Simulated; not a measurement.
**Property card for Al**

Al:
```
Al
1.0
    0.00000     2.00699     2.00699
    2.00699     0.00000     2.00699
    2.00699     2.00699     0.00000
Al
1
Direct
  0.00000   0.00000   0.00000
```

Space group Fm-3m (No. 225), fcc (Cu type); conventional cell a = b = c = 4.014 Å, α = β = γ = 90.00°.

Method: the unnamed program at the PBEsol level (PAW). Geometry: relaxed at this level of theory. Other levels are named where they apply.

**Cell and energy**

```json
{
 "volume_per_atom": "16.17 Å³",
 "density": "2.77 g/cm³"
}
```

**Electronic structure**

```json
{
  "electronic_character": "metallic (no gap)",
  "Density of states at the Fermi level": "0.38 states/eV per atom (mean over ±0.08 eV)"
}
```

**Mechanics**

```json
{
 "Bulk modulus (Birch–Murnaghan fit)": "82.5 GPa",
 "Pressure derivative B′": "4.6",
 "Elastic constants (relaxed ions, GPa)": "C11 = 119, C12 = 64.1, C44 = 36.7",
 "mechanical_stability": "stable (all eigenvalues of C positive)",
 "hill_bulk_and_shear_moduli": "82.5 and 32.7 GPa",
 "Young's modulus": "86.8 GPa",
 "Poisson's ratio": "0.32",
 "debye_temperature_from_the_elastic_constants": "454 K"
}
```

Measured values beside these (the calculation is for a static lattice, so differences also hold thermal and zero-point effects unless the basis says static lattice):

```tsv
quantity	measured	PBEsol	basis and source
a (Å)	4.018	4.014	static lattice; 0 K; static lattice: zero-point anharmonic expansion removed; as given in Daniel Mejia-Rodriguez, S. B. Trickey, Physical review. B. (2018), arXiv:1807.09216
B₀ (GPa)	80.8	82.5	static lattice; 0 K; corrected for temperature and zero-point phonon effects; as given in H. Levämäki, M. P. J. Punkkinen, K. Kokko et al., Physical Review B (2014), arXiv:1402.3671
C11 (GPa)	114	119	0 K or low temperature; 0 K; low-temperature values given for 0 K; zero-point effects included; as given in Changle Li, Song Lu, Levente Vitos, Scripta Materialia (2021), arXiv:2102.01972
C12 (GPa)	61.9	64.1	0 K or low temperature; 0 K; low-temperature values given for 0 K; zero-point effects included; as given in Changle Li, Song Lu, Levente Vitos, Scripta Materialia (2021), arXiv:2102.01972
C44 (GPa)	31.6	36.7	0 K or low temperature; 0 K; low-temperature values given for 0 K; zero-point effects included; as given in Changle Li, Song Lu, Levente Vitos, Scripta Materialia (2021), arXiv:2102.01972
```

The cell was relaxed with PBEsol under the symmetry of its start. As this level gives no gap, shear constants depend on the k-mesh and smearing (Fermi–Dirac, 0.1 eV here).

Potentials: the earlier of the program's two PAW sets. The files were generated under PBE; for other functionals the program regenerates the frozen cores, and for LDA and PBEsol the local potential too.
